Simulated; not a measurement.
**Formaldehyde (CH₂O): basis-set convergence**

Aim: see how fast density functionals and correlated methods converge with the basis set for formaldehyde (CH₂O).

The runs use an electronic-structure code, Gaussian basis; one geometry, several basis sets.

Plan: PBE0-D4/def2-SVP; ωB97M-V/def2-SVP; PBE0-D4/def2-QZVPP; ωB97M-V/def2-QZVPP; CCSD(T)/cc-pV(D+d)Z; CCSD(T)/cc-pV(T+d)Z; CCSD(T)/cc-pV(Q+d)Z; the functionals' def2-TZVPP values are taken from earlier runs.

## (1) The relaxed structure

The geometry comes from an earlier relaxation with PBE0-D4 in a triple-zeta def2 set; it is a stationary point.

SMILES `C=O`, 4 atoms, charge 0, spin multiplicity 1.

Atoms are counted from 1 here; the program's logs count them from 0.

Bond lengths: C1–O2 1.195 Å, C1–H3 1.109 Å, C1–H4 1.109 Å. Angles: O2–C1–H3 122.0°, O2–C1–H4 122.0°, H3–C1–H4 115.9°.

## (2) PBE0-D4 in def2-SVP

Contents of in.yaml:

```yaml
crystal:
  periodic: [false, false, false]
  atoms:
    - {symbol: C, position_ang: [-0.002831, -0.002224, -0.003278]}
    - {symbol: O, position_ang: [0.692010, 0.544353, 0.801308]}
    - {symbol: H, position_ang: [-0.544833, 0.559743, -0.790486]}
    - {symbol: H, position_ang: [-0.144345, -1.101872, -0.007544]}
basis:
  gaussian: {orbitals: def2-SVP}
hamiltonian: {xc: pbe0, dispersion: d4}
output: {orbitals: {seedname: orbitals}}
```

Run with:

```
> dft run in.yaml --threads 2 --pin off --events-out ev --progress --plain --max-ram 32768MiB --backend cpu
```

The runs that follow: ωB97M-V in def2-SVP; PBE0-D4 in def2-QZVPP; ωB97M-V in def2-QZVPP; CCSD(T) in cc-pV(D+d)Z; CCSD(T) in cc-pV(T+d)Z; CCSD(T) in cc-pV(Q+d)Z.

Before running them: what should the planned runs give, taken together? Wanted: MP2 correlation recovered, cc-pV(D+d)Z; MP2 correlation recovered, cc-pV(T+d)Z; MP2 correlation recovered, cc-pV(Q+d)Z; CCSD(T) limit from def2 sets; PBE0-D4: double and triple zeta above quadruple; ωB97M-V: double and triple zeta above quadruple.

**Answer**, as computed:

| quantity | value |
| --- | --- |
| MP2 correlation recovered, cc-pV(D+d)Z | 71.2 % |
| MP2 correlation recovered, cc-pV(T+d)Z | 89.0 % |
| MP2 correlation recovered, cc-pV(Q+d)Z | 95.4 % |
| CCSD(T) limit from def2 sets (earlier runs) less the limit of this series | 10 meV |
| PBE0-D4: double and triple zeta above quadruple | 3.87, 0.18 eV |
| ωB97M-V: double and triple zeta above quadruple | 4.00, 0.17 eV |

In words: For PBE0-D4 the step from double to triple zeta gains 3.69 eV and the next only 0.18 eV. Correlation climbs from 71 % (cc-pV(D+d)Z) to 95 % (cc-pV(Q+d)Z) of the limit; Hartree-Fock is 0.074 eV from its own by then. A limit from the def2 sets, made apart, differs by 10 meV, a least measure of the doubt on such a limit. Total energies overstate the basis error of differences, where much of it tends to cancel. The LUMO of ωB97M-V is positive and keeps falling with the basis (1.56 to 0.95 eV): an unbound level that the basis holds in place.

**Sources of the measured values.**

Formaldehyde is a planar molecule in its electronic ground state, X̃ ¹A₁. The ground-state rotational constants from earlier work, based on microwave frequencies and combination differences, are A″ = 281970.572 ± 0.024 MHz, B″ = 38836.0455 ± 0.0013 MHz and C″ = 34002.2034 ± 0.0012 MHz, as quoted in [1]. A fit to the Doppler-limited ultraviolet 2₀¹4₀³ band of the vapour at 293 K and 50 Pa gives 281970.85 ± 0.27, 38836.53 ± 0.27 and 34002.67 ± 0.16 MHz [1]. The two sets differ by less than 0.5 MHz, though for C″ this is about three times the fit uncertainty; the earlier set is the more precise. All these constants include zero-point motion. Those of the equilibrium structure are higher, by roughly 1 % for A and less for B and C.

The near-ultraviolet absorption leads to the Ã ¹A₂ state, which is pyramidal at equilibrium. Laser absorption at 293 K places the origin of the 2₀¹4₀³ band at 30340.08 cm⁻¹ and that of the 2₀²4₀¹ band at 919120592 ± 48 MHz, where the uncertainty is that of the fit only and the absolute accuracy is about 600 MHz [1]. Both upper levels carry quanta of C=O stretching and out-of-plane bending, so neither origin is a vertical or a 0–0 excitation energy. The upper-state constants A′, B′ and C′ are 246402.8 ± 4.0, 33158.0 ± 1.9 and 30268.8 ± 2.3 MHz for the level 2¹4³, and 259111.6 ± 4.3, 32952.3 ± 3.3 and 29764.4 ± 3.9 MHz for 2²4¹ [1]. Data at the high-wavenumber end were excluded from the 2₀¹4₀³ fit because line positions there were strongly perturbed [1].

Dual-comb spectroscopy of the vapour, at a resolution of 50 GHz, identified individual rovibronic transitions at 873.8, 874.6 and 875.4 THz (each ± 0.1 THz) in the 4₀³ band, and at 884.5 ± 0.2, 885.3 ± 0.2 and 886.2 ± 0.1 THz in the 2₀¹4₀¹ band [2]. These are not band maxima.

Photoionization of the gas, made by pyrolysis of paraformaldehyde, gives an appearance energy of 10.88 ± 0.04 eV for H₂CO⁺, from a linear extrapolation at threshold [3]. The source finds it in excellent agreement with the literature ionization energy [3].

The vibrational frequencies come from molecules in cold solids. In an argon matrix at 11 K, formaldehyde from irradiated methanol ice has its C=O stretch at 1742.1 cm⁻¹ and its CH₂ scissoring mode at 1499.1 cm⁻¹ [5]. Formaldehyde ice at 15 K absorbs near 1727 cm⁻¹ and at 1499 and 1253 cm⁻¹ [4]; the last band is probably the CH₂ rock. Formaldehyde formed from OCS and hydrogen atoms on amorphous water ice at 10 K has bands at 1720 and 1500 cm⁻¹ [6]. The C=O stretch is thus 15 to 22 cm⁻¹ lower in the ices than in argon, presumably through stronger intermolecular interactions, while the scissoring mode hardly moves. For the C=O stretch, the argon value is the closest of these to the free molecule. Harmonic frequencies for both modes lie higher than the observed fundamentals, by roughly 30 cm⁻¹, because of anharmonicity.

Sources

[1] "Spectroscopy of formaldehyde in the 30140-30790cm^-1 range" (2008, arXiv:0804.0207)
[2] "Broadband near-ultraviolet dual comb spectroscopy" (2023, arXiv:2312.07038)
[3] "Experimental Characterization of the Isomer-Selective Generation of the Astrochemically Relevant Hydroxymethylene Radical Cation (HCOH•+/DCOH•+)" (2024, doi:10.1021/acs.jpclett.4c02374)
[4] "H-atom addition and abstraction reactions in mixed CO, H2CO and CH3OH ices: an extended view on complex organic molecule formation" (2016, arXiv:1606.01049)
[5] "VIZSLA -- Versatile Ice Zigzag Sublimation Setup for Laboratory Astrochemistry" (2021, arXiv:2107.00445)
[6] "Successive H-atom addition to solid OCS on compact amorphous solid water" (2021, arXiv:2109.02296)

Run times: 9 of the runs behind this (inputs of 4 atoms) needed 0.2 to 6.5 s of wall time each (median 0.75 s), on 2 threads (processor not recorded). For example: PBE0-D4/def2-SVP single point, 0.2 s; PBE0-D4/def2-TZVPP single point, 0.35 s; wB97M-V/def2-SVP single point, 0.6 s; CCSD(T)/cc-pV(T+d)Z single point, 0.9 s; wB97M-V/def2-TZVPP single point, 1.2 s; CCSD(T)/cc-pV(Q+d)Z single point, 6.5 s. This isn't a like-for-like benchmark. The program was a development build.
